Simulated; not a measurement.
InAs:
```xyz
2
Lattice="0.0000 3.0933 3.0933 3.0933 0.0000 3.0933 3.0933 3.0933 0.0000" Properties=species:S:1:pos:R:3 pbc="T T T"
In     1.5467     1.5467     1.5467
As     0.0000     0.0000     0.0000
```

Relaxed with PBE. Special points in fractions of this cell's reciprocal vectors: Γ (0.000, 0.000, 0.000); X (0.500, 0.000, 0.500); U (0.625, 0.250, 0.625); K (0.375, 0.375, 0.750); L (0.500, 0.500, 0.500); W (0.500, 0.250, 0.750).

List the band energies nearest the Fermi level at these points for PBE with spin–orbit coupling in a plane-wave PAW code.

In eV from the Fermi level; about four levels below and three above (degenerate sets whole), none deeper than 8.9 eV; points with the same levels are listed once.

| k | below | above |
|---|---|---|
| Γ | -0.65 -0.65 -0.34 -0.34 | 0.00 0.00 0.00 0.00 |
| X | -2.22 -2.22 -2.21 -2.21 | 1.55 1.55 1.94 1.94 |
| U | -3.07 -3.07 -1.87 -1.87 | 2.01 2.02 3.97 |
| L | -1.13 -1.13 -0.89 -0.89 | 0.70 0.70 4.43 4.43 |
| W | -2.84 -2.76 -2.74 -2.63 | 3.72 3.88 4.16 |

Space group F-43m (zinc blende). Symmetry was held in the PBE relaxation. The measured gap is 0.44 eV (E0, Γ; static lattice; as given in arXiv:2302.06325), which this level misses. The Fermi level of a semimetal is unsure by some 0.05 eV on such meshes.

Potentials: the earlier of the program's two PAW sets.
